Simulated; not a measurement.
# SiH₄ (singlet): wB97M-V, B2PLYP, RKS PBE0, RPA-PBE over a scan of the scale of all distances, 6-31G, part 2 of 3

Gaussian basis; 6-31G, all electrons in the functionals, frozen cores in the correlation of double hybrids and RPA.

### 9 wB97M-V, 2.431

in.yaml

```yaml
crystal:
  periodic: [false, false, false]
  atoms:
    - {symbol: Si, position_ang: [0.000000, 0.000000, 0.000000]}
    - {symbol: H, position_ang: [2.080571, 2.087609, 2.082955]}
    - {symbol: H, position_ang: [-2.089568, -2.077105, 2.084450]}
    - {symbol: H, position_ang: [-2.077849, 2.079805, -2.093454]}
    - {symbol: H, position_ang: [2.086846, -2.090309, -2.073952]}
basis:
  gaussian: {orbitals: 6-31G}
magnetization: {spin_polarized: true, initial_magnetization: 0}
hamiltonian: {xc: {name: wB97M-V}}
output: {orbitals: {seedname: orbitals}}
```

The run is started by

```
> dft run in.yaml --threads 1 --pin off --events-out ev --progress --plain --max-ram 2393MiB
```

The program printed:

```text
Functional definition: wB97M-V
  name "wB97M-V"
  cite "Mardirossian & Head-Gordon, J. Chem. Phys. 144, 214110 (2016) doi:10.1063/1.4952647"
  cite "Becke, J. Chem. Phys. 107, 8554 (1997) doi:10.1063/1.475007"
  cite "Vydrov & Van Voorhis, J. Chem. Phys. 133, 244103 (2010) doi:10.1063/1.3521275"
  # Of w^i u^j: cxij and so on, Table III.
  parameter omega = 0.3/bohr
  parameter cx = 0.15
  parameter cx01 = 1.007
  parameter cx10 = 0.259
  parameter css00 = 0.443
  parameter css04 = -1.437
  parameter css10 = -4.535
  parameter css20 = -3.390
  parameter css43 = 4.278
  parameter cos00 = 1.000
  parameter cos10 = 1.358
  parameter cos20 = 2.924
  parameter cos21 = -8.812
  parameter cos60 = -1.390
  parameter cos61 = 9.142
  parameter b = 6.0
  parameter c = 0.01
  gx(w, u) = 1 - cx + cx01*u + cx10*w
  gss(w, u) = css00 + css04*u^4 + css10*w + css20*w^2 + css43*w^4*u^3
  gos(w, u) = cos00 + cos10*w + (cos20 + cos21*u)*w^2 + (cos60 + cos61*u)*w^6
  exchange = spin_sum(e_x_unif_sr(omega)*gx(b97_w, b97_u_x)) + cx*exact_x_sr(omega) + exact_x_lr(omega)
  correlation = spin_sum(e_c_pw_mod_same_spin*gss(b97_w, b97_u_same))
      + integral(e_c_pw_mod_opposite_spin*gos(b97_w_opposite, b97_u_opposite)) + vv10(b, c)
272 factors; integrals over basis functions are off by at most 2.0e-4 eV
116 factors; integrals over basis functions are off by at most 2.2e-5 eV
mean field evaluation 1: about -7916.0721 eV, gradient 1.3e1 eV
mean field evaluation 2: about -7882.7014 eV, gradient 5.4e1 eV
mean field evaluation 4: about -7920.4134 eV, gradient 5.6e0 eV
mean field evaluation 8: about -7920.7919 eV, gradient 1.2e-1 eV
mean field evaluation 16: about -7920.7921 eV, gradient 1.3e-4 eV
mean field evaluation 32: about -7926.7433 eV, gradient 4.9e-3 eV
mean field evaluation 64: about -7926.7433 eV, gradient 2.4e-6 eV
mean field evaluation 96: about -7926.7116 eV, gradient 5.0e-1 eV
mean field evaluation 128: about -7920.7921 eV, gradient 5.0e-3 eV
mean field evaluation 160: about -7926.6890 eV, gradient 3.8e-1 eV
mean field evaluation 192: about -7926.1110 eV, gradient 2.3e-1 eV
mean field evaluation 224: about -7926.7433 eV, gradient 1.1e-2 eV
mean field -7926.74327533 eV, -291.3024424287 hartree, gradient 2.9e-6 eV, S^2 2.876016; 14 other end points of the search recorded, 0 dependent functions left out
reference -7926.74331574 eV, -291.3024439140 hartree; 9, 9 occupied and 12, 12 virtual orbitals, 272 factors
Total energy: -7926.74331574 eV, -291.3024439140 hartree
```

Run time: 16 s. Hardware: 1 thread of Intel Xeon 6975P-C, shared host.

From the report: ⟨S²⟩ of the determinant 2.876 (pure singlet: 0.00). The determinant is far from a pure spin state, so its energy mixes those of several spin states (harmless only where they are near-degenerate, as at dissociation).

From 1.000: +13.058 eV.

### 10 B2PLYP, 0.866

in.yaml

```yaml
crystal:
  periodic: [false, false, false]
  atoms:
    - {symbol: Si, position_ang: [0.000000, 0.000000, 0.000000]}
    - {symbol: H, position_ang: [0.741166, 0.743673, 0.742015]}
    - {symbol: H, position_ang: [-0.744371, -0.739931, 0.742548]}
    - {symbol: H, position_ang: [-0.740196, 0.740893, -0.745755]}
    - {symbol: H, position_ang: [0.743401, -0.744635, -0.738808]}
basis:
  gaussian: {orbitals: 6-31G}
hamiltonian: {xc: {name: B2PLYP}}
correlation: {electrons: outside_noble_gas}
```

Same command.

The program printed, cut to the lines that bear on the results:

```text
Functional definition: B2PLYP
  name "B2PLYP"
  cite "Grimme, J. Chem. Phys. 124, 034108 (2006) doi:10.1063/1.2148954"
  cite "Becke, Phys. Rev. A 38, 3098 (1988) doi:10.1103/PhysRevA.38.3098"
  cite "Lee, Yang & Parr, Phys. Rev. B 37, 785 (1988) doi:10.1103/PhysRevB.37.785"
[...]
268 factors; integrals over basis functions are off by at most 1.2e-4 eV
[...]
mean field -7933.73875641 eV, -291.5595216170 hartree, gradient 1.7e-6 eV, S^2 0.000000; 0 other end points of the search recorded, 0 dependent functions left out
5 core orbitals not correlated: weight in the atoms' cores, before any rotation towards them, 1.000 or more for the frozen orbitals, at most 0.000 for the correlated occupied ones
reference -7933.73886654 eV, -291.5595256641 hartree; 4, 4 occupied and 12, 12 virtual orbitals, 268 factors
second order -1.89505012 eV of doubles, -0.00000000 eV of singles
Total energy: -7934.25053008 eV, -291.5783289521 hartree
```

Run time: 0.27 s. Hardware: 1 thread of Intel Xeon 6975P-C, shared host.

### 11 B2PLYP, 1.000

in.yaml

```yaml
crystal:
  periodic: [false, false, false]
  atoms:
    - {symbol: Si, position_ang: [0.000000, 0.000000, 0.000000]}
    - {symbol: H, position_ang: [0.855850, 0.858745, 0.856831]}
    - {symbol: H, position_ang: [-0.859551, -0.854424, 0.857445]}
    - {symbol: H, position_ang: [-0.854730, 0.855535, -0.861149]}
    - {symbol: H, position_ang: [0.858431, -0.859856, -0.853127]}
basis:
  gaussian: {orbitals: 6-31G}
hamiltonian: {xc: {name: B2PLYP}}
correlation: {electrons: outside_noble_gas}
```

The command is unchanged.

The program printed, cut to the lines that bear on the results:

```text
Functional definition: B2PLYP
  name "B2PLYP"
  cite "Grimme, J. Chem. Phys. 124, 034108 (2006) doi:10.1063/1.2148954"
  cite "Becke, Phys. Rev. A 38, 3098 (1988) doi:10.1103/PhysRevA.38.3098"
  cite "Lee, Yang & Parr, Phys. Rev. B 37, 785 (1988) doi:10.1103/PhysRevB.37.785"
[...]
268 factors; integrals over basis functions are off by at most 1.8e-4 eV
[...]
mean field -7935.91554549 eV, -291.6395171399 hartree, gradient 1.5e-6 eV, S^2 0.000000; 0 other end points of the search recorded, 0 dependent functions left out
5 core orbitals not correlated: weight in the atoms' cores, before any rotation towards them, 1.000 or more for the frozen orbitals, at most 0.000 for the correlated occupied ones
reference -7935.91566133 eV, -291.6395213971 hartree; 4, 4 occupied and 12, 12 virtual orbitals, 268 factors
second order -2.11527815 eV of doubles, -0.00000000 eV of singles
Total energy: -7936.48678643 eV, -291.6605098574 hartree
```

It took 0.3 s on 1 thread of Intel Xeon 6975P-C, shared host.

### 12 B2PLYP, 1.102

in.yaml

```yaml
crystal:
  periodic: [false, false, false]
  atoms:
    - {symbol: Si, position_ang: [0.000000, 0.000000, 0.000000]}
    - {symbol: H, position_ang: [0.943147, 0.946337, 0.944227]}
    - {symbol: H, position_ang: [-0.947225, -0.941575, 0.944905]}
    - {symbol: H, position_ang: [-0.941913, 0.942799, -0.948986]}
    - {symbol: H, position_ang: [0.945991, -0.947561, -0.940146]}
basis:
  gaussian: {orbitals: 6-31G}
hamiltonian: {xc: {name: B2PLYP}}
correlation: {electrons: outside_noble_gas}
```

Launched as before.

The program printed, cut to the lines that bear on the results:

```text
Functional definition: B2PLYP
  name "B2PLYP"
  cite "Grimme, J. Chem. Phys. 124, 034108 (2006) doi:10.1063/1.2148954"
  cite "Becke, Phys. Rev. A 38, 3098 (1988) doi:10.1103/PhysRevA.38.3098"
  cite "Lee, Yang & Parr, Phys. Rev. B 37, 785 (1988) doi:10.1103/PhysRevB.37.785"
[...]
268 factors; integrals over basis functions are off by at most 2.1e-4 eV
[...]
mean field -7935.31309766 eV, -291.6173775904 hartree, gradient 5.4e-6 eV, S^2 0.000000; 0 other end points of the search recorded, 0 dependent functions left out
5 core orbitals not correlated: weight in the atoms' cores, before any rotation towards them, 1.000 or more for the frozen orbitals, at most 0.000 for the correlated occupied ones
reference -7935.31321909 eV, -291.6173820529 hartree; 4, 4 occupied and 12, 12 virtual orbitals, 268 factors
second order -2.36506106 eV of doubles, -0.00000000 eV of singles
Total energy: -7935.95178557 eV, -291.6408489385 hartree
```

Run time: 0.27 s. Hardware: 1 thread of Intel Xeon 6975P-C, shared host.

From 1.000: +0.535 eV.

### 13 B2PLYP, 1.288

in.yaml

```yaml
crystal:
  periodic: [false, false, false]
  atoms:
    - {symbol: Si, position_ang: [0.000000, 0.000000, 0.000000]}
    - {symbol: H, position_ang: [1.102335, 1.106064, 1.103598]}
    - {symbol: H, position_ang: [-1.107102, -1.100498, 1.104390]}
    - {symbol: H, position_ang: [-1.100893, 1.101929, -1.109160]}
    - {symbol: H, position_ang: [1.105659, -1.107494, -1.098827]}
basis:
  gaussian: {orbitals: 6-31G}
hamiltonian: {xc: {name: B2PLYP}}
correlation: {electrons: outside_noble_gas}
```

The command is unchanged.

The program printed, cut to the lines that bear on the results:

```text
Functional definition: B2PLYP
  name "B2PLYP"
  cite "Grimme, J. Chem. Phys. 124, 034108 (2006) doi:10.1063/1.2148954"
  cite "Becke, Phys. Rev. A 38, 3098 (1988) doi:10.1103/PhysRevA.38.3098"
  cite "Lee, Yang & Parr, Phys. Rev. B 37, 785 (1988) doi:10.1103/PhysRevB.37.785"
[...]
268 factors; integrals over basis functions are off by at most 1.9e-4 eV
[...]
mean field -7932.24478420 eV, -291.5046191507 hartree, gradient 7.8e-7 eV, S^2 0.000000; 0 other end points of the search recorded, 0 dependent functions left out
5 core orbitals not correlated: weight in the atoms' cores, before any rotation towards them, 1.000 or more for the frozen orbitals, at most 0.000 for the correlated occupied ones
reference -7932.24491755 eV, -291.5046240512 hartree; 4, 4 occupied and 12, 12 virtual orbitals, 268 factors
second order -2.99193226 eV of doubles, -0.00000000 eV of singles
Total energy: -7933.05273926 eV, -291.5343109515 hartree
```

Wall time 0.27 s (1 thread of Intel Xeon 6975P-C, shared host).

From 1.000: +3.434 eV.

### 14 B2PLYP, 1.475

in.yaml

```yaml
crystal:
  periodic: [false, false, false]
  atoms:
    - {symbol: Si, position_ang: [0.000000, 0.000000, 0.000000]}
    - {symbol: H, position_ang: [1.262379, 1.266649, 1.263825]}
    - {symbol: H, position_ang: [-1.267838, -1.260276, 1.264732]}
    - {symbol: H, position_ang: [-1.260727, 1.261914, -1.270195]}
    - {symbol: H, position_ang: [1.266186, -1.268287, -1.258362]}
basis:
  gaussian: {orbitals: 6-31G}
magnetization: {spin_polarized: true, initial_magnetization: 0}
hamiltonian: {xc: {name: B2PLYP}}
correlation: {electrons: outside_noble_gas}
```

Launched as before.

The program printed, cut to the lines that bear on the results:

```text
Functional definition: B2PLYP
  name "B2PLYP"
  cite "Grimme, J. Chem. Phys. 124, 034108 (2006) doi:10.1063/1.2148954"
  cite "Becke, Phys. Rev. A 38, 3098 (1988) doi:10.1103/PhysRevA.38.3098"
  cite "Lee, Yang & Parr, Phys. Rev. B 37, 785 (1988) doi:10.1103/PhysRevB.37.785"
[...]
268 factors; integrals over basis functions are off by at most 1.6e-4 eV
[...]
mean field -7928.59405415 eV, -291.3704572960 hartree, gradient 1.9e-6 eV, S^2 0.175547; 6 other end points of the search recorded, 0 dependent functions left out
5 core orbitals not correlated: weight in the atoms' cores, before any rotation towards them, 1.000 or more for the frozen orbitals, at most 0.000 for the correlated occupied ones
reference -7928.59419629 eV, -291.3704625193 hartree; 4, 4 occupied and 12, 12 virtual orbitals, 268 factors
second order -3.56668188 eV of doubles, -0.00000000 eV of singles
Total energy: -7929.55720039 eV, -291.4058522675 hartree
```

It took 1.1 s on 1 thread of Intel Xeon 6975P-C, shared host.

From the report: ⟨S²⟩ of the determinant 0.176 (pure singlet: 0.00).

From 1.000: +6.930 eV.

### 15 B2PLYP, 1.743

in.yaml

```yaml
crystal:
  periodic: [false, false, false]
  atoms:
    - {symbol: Si, position_ang: [0.000000, 0.000000, 0.000000]}
    - {symbol: H, position_ang: [1.491747, 1.496793, 1.493456]}
    - {symbol: H, position_ang: [-1.498197, -1.489261, 1.494527]}
    - {symbol: H, position_ang: [-1.489795, 1.491197, -1.500983]}
    - {symbol: H, position_ang: [1.496246, -1.498728, -1.487000]}
basis:
  gaussian: {orbitals: 6-31G}
magnetization: {spin_polarized: true, initial_magnetization: 0}
hamiltonian: {xc: {name: B2PLYP}}
correlation: {electrons: outside_noble_gas}
```

The command is unchanged.

The program printed, cut to the lines that bear on the results:

```text
Functional definition: B2PLYP
  name "B2PLYP"
  cite "Grimme, J. Chem. Phys. 124, 034108 (2006) doi:10.1063/1.2148954"
  cite "Becke, Phys. Rev. A 38, 3098 (1988) doi:10.1103/PhysRevA.38.3098"
  cite "Lee, Yang & Parr, Phys. Rev. B 37, 785 (1988) doi:10.1103/PhysRevB.37.785"
[...]
268 factors; integrals over basis functions are off by at most 1.1e-4 eV
[...]
mean field -7925.61593297 eV, -291.2610133613 hartree, gradient 1.3e-6 eV, S^2 1.909603; 12 other end points of the search recorded, 0 dependent functions left out
5 core orbitals not correlated: weight in the atoms' cores, before any rotation towards them, 1.000 or more for the frozen orbitals, at most 0.000 for the correlated occupied ones
reference -7925.61609187 eV, -291.2610192007 hartree; 4, 4 occupied and 12, 12 virtual orbitals, 268 factors
second order -1.38674804 eV of doubles, -0.00000000 eV of singles
Total energy: -7925.99051384 eV, -291.2747789543 hartree
```

Wall time 1.9 s (1 thread of Intel Xeon 6975P-C, shared host).

From the report: ⟨S²⟩ of the determinant 1.910 (pure singlet: 0.00). The determinant is far from a pure spin state, so its energy mixes those of several spin states (harmless only where they are near-degenerate, as at dissociation).

From 1.000: +10.496 eV.

### 16 B2PLYP, 2.012

in.yaml

```yaml
crystal:
  periodic: [false, false, false]
  atoms:
    - {symbol: Si, position_ang: [0.000000, 0.000000, 0.000000]}
    - {symbol: H, position_ang: [1.721970, 1.727795, 1.723943]}
    - {symbol: H, position_ang: [-1.729416, -1.719101, 1.725180]}
    - {symbol: H, position_ang: [-1.719717, 1.721336, -1.732632]}
    - {symbol: H, position_ang: [1.727164, -1.730029, -1.716491]}
basis:
  gaussian: {orbitals: 6-31G}
magnetization: {spin_polarized: true, initial_magnetization: 0}
hamiltonian: {xc: {name: B2PLYP}}
correlation: {electrons: outside_noble_gas}
```

The command is unchanged.

The program printed, cut to the lines that bear on the results:

```text
Functional definition: B2PLYP
  name "B2PLYP"
  cite "Grimme, J. Chem. Phys. 124, 034108 (2006) doi:10.1063/1.2148954"
  cite "Becke, Phys. Rev. A 38, 3098 (1988) doi:10.1103/PhysRevA.38.3098"
  cite "Lee, Yang & Parr, Phys. Rev. B 37, 785 (1988) doi:10.1103/PhysRevB.37.785"
[...]
268 factors; integrals over basis functions are off by at most 2.2e-4 eV
[...]
mean field -7924.63856253 eV, -291.2250956601 hartree, gradient 9.3e-7 eV, S^2 2.534910; 12 other end points of the search recorded, 0 dependent functions left out
5 core orbitals not correlated: weight in the atoms' cores, before any rotation towards them, 1.000 or more for the frozen orbitals, at most 0.000 for the correlated occupied ones
reference -7924.63875266 eV, -291.2251026473 hartree; 4, 4 occupied and 12, 12 virtual orbitals, 268 factors
second order -0.80348112 eV of doubles, -0.00000000 eV of singles
Total energy: -7924.85569256 eV, -291.2330750416 hartree
```

Wall time 1.8 s (1 thread of Intel Xeon 6975P-C, shared host).

From the report: ⟨S²⟩ of the determinant 2.535 (pure singlet: 0.00). The determinant is far from a pure spin state, so its energy mixes those of several spin states (harmless only where they are near-degenerate, as at dissociation).

From 1.000: +11.631 eV.

### 17 B2PLYP, 2.431

in.yaml

```yaml
crystal:
  periodic: [false, false, false]
  atoms:
    - {symbol: Si, position_ang: [0.000000, 0.000000, 0.000000]}
    - {symbol: H, position_ang: [2.080571, 2.087609, 2.082955]}
    - {symbol: H, position_ang: [-2.089568, -2.077105, 2.084450]}
    - {symbol: H, position_ang: [-2.077849, 2.079805, -2.093454]}
    - {symbol: H, position_ang: [2.086846, -2.090309, -2.073952]}
basis:
  gaussian: {orbitals: 6-31G}
magnetization: {spin_polarized: true, initial_magnetization: 0}
hamiltonian: {xc: {name: B2PLYP}}
correlation: {electrons: outside_noble_gas}
```

Same command.

The program printed, cut to the lines that bear on the results:

```text
Functional definition: B2PLYP
  name "B2PLYP"
  cite "Grimme, J. Chem. Phys. 124, 034108 (2006) doi:10.1063/1.2148954"
  cite "Becke, Phys. Rev. A 38, 3098 (1988) doi:10.1103/PhysRevA.38.3098"
  cite "Lee, Yang & Parr, Phys. Rev. B 37, 785 (1988) doi:10.1103/PhysRevB.37.785"
[...]
272 factors; integrals over basis functions are off by at most 2.0e-4 eV
[...]
mean field -7924.13487441 eV, -291.2065854630 hartree, gradient 1.9e-7 eV, S^2 2.892279; 12 other end points of the search recorded, 0 dependent functions left out
5 core orbitals not correlated: weight in the atoms' cores, before any rotation towards them, 1.000 or more for the frozen orbitals, at most 0.000 for the correlated occupied ones
reference -7924.13509345 eV, -291.2065935125 hartree; 4, 4 occupied and 12, 12 virtual orbitals, 272 factors
second order -0.56875423 eV of doubles, -0.00000000 eV of singles
Total energy: -7924.28865709 eV, -291.2122368722 hartree
```

Run time: 2.8 s. Hardware: 1 thread of Intel Xeon 6975P-C, shared host.

From the report: ⟨S²⟩ of the determinant 2.892 (pure singlet: 0.00). The determinant is far from a pure spin state, so its energy mixes those of several spin states (harmless only where they are near-degenerate, as at dissociation).

From 1.000: +12.198 eV.

### 18 RKS PBE0, 1.475

in.yaml

```yaml
crystal:
  periodic: [false, false, false]
  atoms:
    - {symbol: Si, position_ang: [0.000000, 0.000000, 0.000000]}
    - {symbol: H, position_ang: [1.262379, 1.266649, 1.263825]}
    - {symbol: H, position_ang: [-1.267838, -1.260276, 1.264732]}
    - {symbol: H, position_ang: [-1.260727, 1.261914, -1.270195]}
    - {symbol: H, position_ang: [1.266186, -1.268287, -1.258362]}
basis:
  gaussian: {orbitals: 6-31G}
hamiltonian: {xc: {name: PBE0}}
```

Same command.

The program printed, cut to the lines that bear on the results:

```text
Functional definition: PBE0
  name "PBE0"
  cite "Adamo & Barone, J. Chem. Phys. 110, 6158 (1999) doi:10.1063/1.478522"
  cite "Perdew, Burke & Ernzerhof, Phys. Rev. Lett. 77, 3865 (1996) doi:10.1103/PhysRevLett.77.3865"
  parent pbe
[...]
268 factors; integrals over basis functions are off by at most 1.6e-4 eV
[...]
mean field -7930.50800920 eV, -291.4407938465 hartree, gradient 8.3e-6 eV, S^2 0.000000; 0 other end points of the search recorded, 0 dependent functions left out
reference -7930.50803310 eV, -291.4407947251 hartree; 9, 9 occupied and 12, 12 virtual orbitals, 268 factors
Total energy: -7930.50803310 eV, -291.4407947251 hartree
```

It took 0.21 s on 1 thread of Intel Xeon 6975P-C, shared host.

### 19 RKS PBE0, 1.743

in.yaml

```yaml
crystal:
  periodic: [false, false, false]
  atoms:
    - {symbol: Si, position_ang: [0.000000, 0.000000, 0.000000]}
    - {symbol: H, position_ang: [1.491747, 1.496793, 1.493456]}
    - {symbol: H, position_ang: [-1.498197, -1.489261, 1.494527]}
    - {symbol: H, position_ang: [-1.489795, 1.491197, -1.500983]}
    - {symbol: H, position_ang: [1.496246, -1.498728, -1.487000]}
basis:
  gaussian: {orbitals: 6-31G}
hamiltonian: {xc: {name: PBE0}}
```

The command is unchanged.

The program printed, cut to the lines that bear on the results:

```text
Functional definition: PBE0
  name "PBE0"
  cite "Adamo & Barone, J. Chem. Phys. 110, 6158 (1999) doi:10.1063/1.478522"
  cite "Perdew, Burke & Ernzerhof, Phys. Rev. Lett. 77, 3865 (1996) doi:10.1103/PhysRevLett.77.3865"
  parent pbe
[...]
268 factors; integrals over basis functions are off by at most 1.1e-4 eV
[...]
mean field -7926.25419834 eV, -291.2844691808 hartree, gradient 3.5e-5 eV, S^2 0.000000; 0 other end points of the search recorded, 0 dependent functions left out
reference -7926.25422309 eV, -291.2844700905 hartree; 9, 9 occupied and 12, 12 virtual orbitals, 268 factors
Total energy: -7926.25422309 eV, -291.2844700905 hartree
```

Wall time 0.21 s (1 thread of Intel Xeon 6975P-C, shared host).

### 20 RKS PBE0, 2.012

in.yaml

```yaml
crystal:
  periodic: [false, false, false]
  atoms:
    - {symbol: Si, position_ang: [0.000000, 0.000000, 0.000000]}
    - {symbol: H, position_ang: [1.721970, 1.727795, 1.723943]}
    - {symbol: H, position_ang: [-1.729416, -1.719101, 1.725180]}
    - {symbol: H, position_ang: [-1.719717, 1.721336, -1.732632]}
    - {symbol: H, position_ang: [1.727164, -1.730029, -1.716491]}
basis:
  gaussian: {orbitals: 6-31G}
hamiltonian: {xc: {name: PBE0}}
```

The command is unchanged.

The program printed, cut to the lines that bear on the results:

```text
Functional definition: PBE0
  name "PBE0"
  cite "Adamo & Barone, J. Chem. Phys. 110, 6158 (1999) doi:10.1063/1.478522"
  cite "Perdew, Burke & Ernzerhof, Phys. Rev. Lett. 77, 3865 (1996) doi:10.1103/PhysRevLett.77.3865"
  parent pbe
[...]
268 factors; integrals over basis functions are off by at most 2.2e-4 eV
[...]
mean field -7923.18101640 eV, -291.1715318279 hartree, gradient 5.2e-5 eV, S^2 0.000000; 0 other end points of the search recorded, 0 dependent functions left out
reference -7923.18104526 eV, -291.1715328883 hartree; 9, 9 occupied and 12, 12 virtual orbitals, 268 factors
Total energy: -7923.18104526 eV, -291.1715328883 hartree
```

Run time: 0.27 s. Hardware: 1 thread of Intel Xeon 6975P-C, shared host.

### 21 RKS PBE0, 2.431

in.yaml

```yaml
crystal:
  periodic: [false, false, false]
  atoms:
    - {symbol: Si, position_ang: [0.000000, 0.000000, 0.000000]}
    - {symbol: H, position_ang: [2.080571, 2.087609, 2.082955]}
    - {symbol: H, position_ang: [-2.089568, -2.077105, 2.084450]}
    - {symbol: H, position_ang: [-2.077849, 2.079805, -2.093454]}
    - {symbol: H, position_ang: [2.086846, -2.090309, -2.073952]}
basis:
  gaussian: {orbitals: 6-31G}
hamiltonian: {xc: {name: PBE0}}
```

The command is unchanged.

The program printed, cut to the lines that bear on the results:

```text
Functional definition: PBE0
  name "PBE0"
  cite "Adamo & Barone, J. Chem. Phys. 110, 6158 (1999) doi:10.1063/1.478522"
  cite "Perdew, Burke & Ernzerhof, Phys. Rev. Lett. 77, 3865 (1996) doi:10.1103/PhysRevLett.77.3865"
  parent pbe
[...]
272 factors; integrals over basis functions are off by at most 2.0e-4 eV
[...]
mean field -7920.12576497 eV, -291.0592534084 hartree, gradient 2.6e-5 eV, S^2 0.000000; 0 other end points of the search recorded, 0 dependent functions left out
reference -7920.12579559 eV, -291.0592545338 hartree; 9, 9 occupied and 12, 12 virtual orbitals, 272 factors
Total energy: -7920.12579559 eV, -291.0592545338 hartree
```

It took 0.21 s on 1 thread of Intel Xeon 6975P-C, shared host.

[end of part 2 of 3]
